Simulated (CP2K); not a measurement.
**HF/cc-pVDZ run of C3H6O (acetone)**

Aim: the vertical ionisation energy of C3H6O (acetone) at HF/cc-pVDZ, from 2 runs. 

The calculation is run with CP2K 2026.2.

**Experimental background.**

NIST CCCBDB quotes, for the gas: dipole moment 2.88 D.

The runs below are set against these values where they give the same quantity.

### 1 The molecule

The species is C3H6O (10 atoms), meant as a singlet with charge 0. SMILES: `CC(C)=O`. The coordinates come from a PBE0-D4/def2-TZVP relaxation.

Bond lengths: C1–C2 1.506 Å, C2–C3 1.506 Å, C2–O4 1.206 Å, C1–H5 1.093 Å, C1–H6 1.094 Å, C1–H7 1.088 Å, C3–H8 1.094 Å, C3–H9 1.088 Å, C3–H10 1.093 Å. Some angles: C1–C2–C3 116.4°, C1–C2–O4 121.8°, C3–C2–O4 121.8°, C2–C1–H5 110.6°, C2–C1–H6 109.7°, C2–C1–H7 110.1°, C2–C3–H8 109.7°, C2–C3–H9 110.1°, C2–C3–H10 110.6°, H5–C1–H6 106.8°.

### 2 The energy at HF/cc-pVDZ

Contents of molecule.inp:

```
&GLOBAL
    PROJECT molecule
    RUN_TYPE ENERGY
    PRINT_LEVEL MEDIUM
&END GLOBAL

&FORCE_EVAL
    METHOD Quickstep
    &DFT
        BASIS_SET_FILE_NAME ./cc_pvdz.basis
        POTENTIAL_FILE_NAME POTENTIAL
        ! Quickstep
        &QS
            METHOD GAPW
            EPS_DEFAULT 1.0E-10
        &END QS
        &MGRID
            CUTOFF 280
            REL_CUTOFF 50
            NGRIDS 4
        &END MGRID
        &POISSON
            PERIODIC NONE
            POISSON_SOLVER MULTIPOLE
        &END POISSON
        &SCF
            SCF_GUESS ATOMIC
            EPS_SCF 1.0E-07
            MAX_SCF 150
            ADDED_MOS 10
            &DIAGONALIZATION
                ALGORITHM STANDARD
            &END DIAGONALIZATION
            &MIXING
                METHOD DIRECT_P_MIXING
                ALPHA 0.4
            &END MIXING
        &END SCF
        ! functional
        &XC
            &XC_FUNCTIONAL NONE
            &END XC_FUNCTIONAL
            &HF
                FRACTION 1
                &SCREENING
                    EPS_SCHWARZ 1.0E-10
                &END SCREENING
                &MEMORY
                    MAX_MEMORY 1050
                &END MEMORY
            &END HF
        &END XC
        ! extra output
        &PRINT
            &MOMENTS
                PERIODIC F
                REFERENCE COM
                MAX_MOMENT 1
            &END MOMENTS
            &MO ON
                ENERGIES T
                OCCUPATION_NUMBERS T
                NDIGITS 6
                &EACH
                    QS_SCF 0
                &END EACH
                ADD_LAST NUMERIC
            &END MO
            &LOWDIN ON
            &END LOWDIN
            &HIRSHFELD OFF
            &END HIRSHFELD
        &END PRINT
    &END DFT
    &SUBSYS
        ! vacuum box
        &CELL
            ABC 10.1 10.2 10.2
            PERIODIC NONE
        &END CELL
        &COORD
            C     -0.763500     0.843700    -0.605500
            C      0.498000     0.046700    -0.400600
            C      0.525100    -0.866200     0.797100
            O      1.435000     0.134800    -1.154100
            H     -1.637300     0.186500    -0.611300
            H     -0.898500     1.540800     0.227000
            H     -0.707800     1.399400    -1.539600
            H     -0.233900    -1.646100     0.683600
            H      1.506700    -1.325600     0.895800
            H      0.276100    -0.314000     1.707400
        &END COORD
        &TOPOLOGY
            &CENTER_COORDINATES
            &END CENTER_COORDINATES
        &END TOPOLOGY
        &KIND C
            BASIS_SET cc-pVDZ
            POTENTIAL ALL
            LEBEDEV_GRID 194
            RADIAL_GRID 100
        &END KIND
        &KIND O
            BASIS_SET cc-pVDZ
            POTENTIAL ALL
            LEBEDEV_GRID 194
            RADIAL_GRID 100
        &END KIND
        &KIND H
            BASIS_SET cc-pVDZ
            POTENTIAL ALL
            LEBEDEV_GRID 194
            RADIAL_GRID 100
        &END KIND
    &END SUBSYS
&END FORCE_EVAL
```

On the command line:

```
$ OMP_NUM_THREADS=1 cp2k.psmp molecule.inp > molecule.out
```

Log:

```text
CP2K| version string:                                       CP2K version 2026.2
[...]
 GLOBAL| Method name                                                        CP2K
[...]
 GLOBAL| Run type                                                         ENERGY
[...]
 DFT| Spin restricted Kohn-Sham (RKS) calculation                            RKS
 DFT| Multiplicity                                                             1
[...]
 DFT| Charge                                                                   0
[...]
 QS| Method:                                                                GAPW
[...]
 QS| Density cutoff [a.u.]:                                                140.0
[...]
 QS| Relative density cutoff [a.u.]:                                        25.0
[...]
                             - Atoms:                                         10
[...]
                             - Spherical basis functions:                     86
[...]
 Number of electrons:                                                         32
[...]
     1 P_Mix/Diag. 0.40E+00   13.1     0.72842810      -193.2755990880 -1.93E+02
[...]
    20 DIIS/Diag.  0.11E-06    0.9     0.00000007      -191.9774396454  3.41E-13
  *** SCF run converged in    20 steps ***
[...]
  Overlap energy of the core charge distribution:               0.00000733618594
  Self energy of the core charge distribution:               -168.71120383823850
  Core Hamiltonian energy:                                    -25.56920766018305
  Hartree energy:                                              60.24266065448523
  Exchange-correlation energy:                                  0.00000000000000
  Hartree-Fock Exchange energy:                               -25.95466129842548
[...]
                     Mulliken Population Analysis
 #  Atom  Element  Kind  Atomic population                           Net charge
       1     C        1          6.041818                             -0.041818
       2     C        1          5.913704                              0.086296
       3     C        1          6.041580                             -0.041580
       4     O        2          8.327352                             -0.327352
       5     H        3          0.951535                              0.048465
       6     H        3          0.946031                              0.053969
       7     H        3          0.940122                              0.059878
       8     H        3          0.946005                              0.053995
       9     H        3          0.940184                              0.059816
      10     H        3          0.951670                              0.048330
 # Total charge                             32.000000                  0.000000
[...]
  Dipole moment [Debye]
    X= -0.2461842E+01 Y= -0.2305749E+00 Z=  0.1980318E+01  Total=      3.1678843
 ENERGY| Total FORCE_EVAL ( QS ) energy [hartree]           -191.977439645367156
[...]
```

Wall time 36 s (1 thread of AMD EPYC (Zen 3), shared host); peak memory 0.61 GiB.

### 3 The doublet cation at the same level

Contents of molecule.xyz:

```xyz
10

C     -0.763500     0.843700    -0.605500
C      0.498000     0.046700    -0.400600
C      0.525100    -0.866200     0.797100
O      1.435000     0.134800    -1.154100
H     -1.637300     0.186500    -0.611300
H     -0.898500     1.540800     0.227000
H     -0.707800     1.399400    -1.539600
H     -0.233900    -1.646100     0.683600
H      1.506700    -1.325600     0.895800
H      0.276100    -0.314000     1.707400
```

Contents of gas.inp:

```
&GLOBAL
  PROJECT_NAME gas
  RUN_TYPE ENERGY
  PRINT_LEVEL MEDIUM
&END GLOBAL

&FORCE_EVAL
  METHOD Quickstep
  &DFT
    BASIS_SET_FILE_NAME ./cc_pvdz.basis
    POTENTIAL_FILE_NAME POTENTIAL
    CHARGE 1
    MULTIPLICITY 2
    SPIN_POLARIZED T
    &QS
      METHOD GAPW
      EPS_DEFAULT 1.0E-10
    &END QS
    &MGRID
      CUTOFF 280
      REL_CUTOFF 50
      NGRIDS 4
    &END MGRID
    &POISSON
      PERIODIC NONE
      POISSON_SOLVER MULTIPOLE
    &END POISSON
    &SCF
      SCF_GUESS ATOMIC
      EPS_SCF 1.0E-06
      MAX_SCF 50
      &OT ON
        MINIMIZER DIIS
        PRECONDITIONER FULL_ALL
      &END OT
      &OUTER_SCF
        EPS_SCF 1.0E-06
        MAX_SCF 10
      &END OUTER_SCF
    &END SCF
    &XC
      &XC_FUNCTIONAL NONE
      &END XC_FUNCTIONAL
      &HF
        FRACTION 1
        &SCREENING
          EPS_SCHWARZ 1.0E-10
          SCREEN_ON_INITIAL_P F
        &END SCREENING
        &INTERACTION_POTENTIAL
          POTENTIAL_TYPE COULOMB
        &END INTERACTION_POTENTIAL
        &MEMORY
          MAX_MEMORY 1050
        &END MEMORY
      &END HF
    &END XC
    &PRINT
      &MOMENTS
        PERIODIC F
        REFERENCE COM
        MAX_MOMENT 1
      &END MOMENTS
      &MO_CUBES
        NLUMO 1
        NHOMO -1
        WRITE_CUBE F
      &END MO_CUBES
      &LOWDIN ON
      &END LOWDIN
      &HIRSHFELD OFF
      &END HIRSHFELD
    &END PRINT
  &END DFT
  &SUBSYS
    &CELL
      ABC [angstrom] 10.1 10.2 10.2
      PERIODIC NONE
    &END CELL
    &TOPOLOGY
      COORD_FILE_NAME molecule.xyz
      COORD_FILE_FORMAT XYZ
      &CENTER_COORDINATES
      &END CENTER_COORDINATES
    &END TOPOLOGY
    &KIND C
      BASIS_SET cc-pVDZ
      POTENTIAL ALL
      LEBEDEV_GRID 194
      RADIAL_GRID 100
    &END KIND
    &KIND O
      BASIS_SET cc-pVDZ
      POTENTIAL ALL
      LEBEDEV_GRID 194
      RADIAL_GRID 100
    &END KIND
    &KIND H
      BASIS_SET cc-pVDZ
      POTENTIAL ALL
      LEBEDEV_GRID 194
      RADIAL_GRID 100
    &END KIND
  &END SUBSYS
&END FORCE_EVAL
```

On the command line:

```
$ OMP_NUM_THREADS=1 cp2k.psmp -i gas.inp > gas.out 2>&1
```

Log (excerpt; [...] marks lines left out):

```text
CP2K| version string:                                       CP2K version 2026.2
[...]
 GLOBAL| Method name                                                        CP2K
[...]
 GLOBAL| Run type                                                         ENERGY
[...]
 DFT| Spin unrestricted (spin-polarized) Kohn-Sham calculation               UKS
 DFT| Multiplicity                                                             2
[...]
 DFT| Charge                                                                   1
[...]
 QS| Method:                                                                GAPW
[...]
 QS| Density cutoff [a.u.]:                                                140.0
[...]
 QS| Relative density cutoff [a.u.]:                                        25.0
[...]
                             - Atoms:                                         10
[...]
                             - Spherical basis functions:                     86
[...]
 Number of electrons:                                                         16
[...]
     1 OT DIIS     0.15E+00   13.1     0.27881966      -169.7452867062 -1.70E+02
[...]
    15 OT DIIS     0.15E+00    2.1     0.00000063      -191.6731094608 -2.64E-09
  *** SCF run converged in    15 steps ***
[...]
  Overlap energy of the core charge distribution:               0.00000733618594
  Self energy of the core charge distribution:               -168.71120383823850
  Core Hamiltonian energy:                                    -25.96298322290138
  Hartree energy:                                              60.65750573940763
  Exchange-correlation energy:                                  0.00000000000000
  Hartree-Fock Exchange energy:                               -25.65647845119275
[...]
                     Mulliken Population Analysis
 #  Atom  Element  Kind  Atomic population (alpha,beta) Net charge  Spin moment
       1     C        1         3.074261     2.957172    -0.031432     0.117089
       2     C        1         2.823897     3.056513     0.119590    -0.232616
       3     C        1         3.074130     2.957052    -0.031182     0.117077
       4     O        2         4.455719     3.430551     0.113730     1.025168
[...]
  Dipole moment [Debye]
    X= -0.1625057E+01 Y= -0.1527411E+00 Z=  0.1306849E+01  Total=      2.0909320
[...]
 HOMO - LUMO gap [eV] :   15.027177
 ENERGY| Total FORCE_EVAL ( QS ) energy [hartree]           -191.673109460798372
[...]
```

It took 2.3 min on 1 thread of AMD EPYC (Zen 3), shared host; peak memory 0.65 GiB.

### 4 Summary of results

At HF/cc-pVDZ:

```
                                          quantity          value
                       singlet C3H6O: total energy  -191.97744 Eh
                      singlet C3H6O: dipole moment         3.17 D
                        singlet C3H6O: HOMO energy      -11.10 eV
                        singlet C3H6O: LUMO energy        4.36 eV
                      singlet C3H6O: HOMO–LUMO gap       15.46 eV
                      doublet cation: total energy  -191.67311 Eh
doublet cation: HOMO energy (highest over α and β)      -20.36 eV
 doublet cation: LUMO energy (lowest over α and β)       -5.55 eV
                              doublet cation: ⟨S²⟩          0.772
vertical ionisation energy (to the doublet cation)       8.281 eV
```

What this shows: Removing an electron at fixed nuclei costs 8.28 eV (799 kJ/mol). The negative HOMO energy of the first species, 11.10 eV, lies 2.82 eV above that difference. At HF/cc-pVDZ: The measured dipole moment is 2.88 D (NIST CCCBDB); the computed value is 0.29 D (10 %) too high.
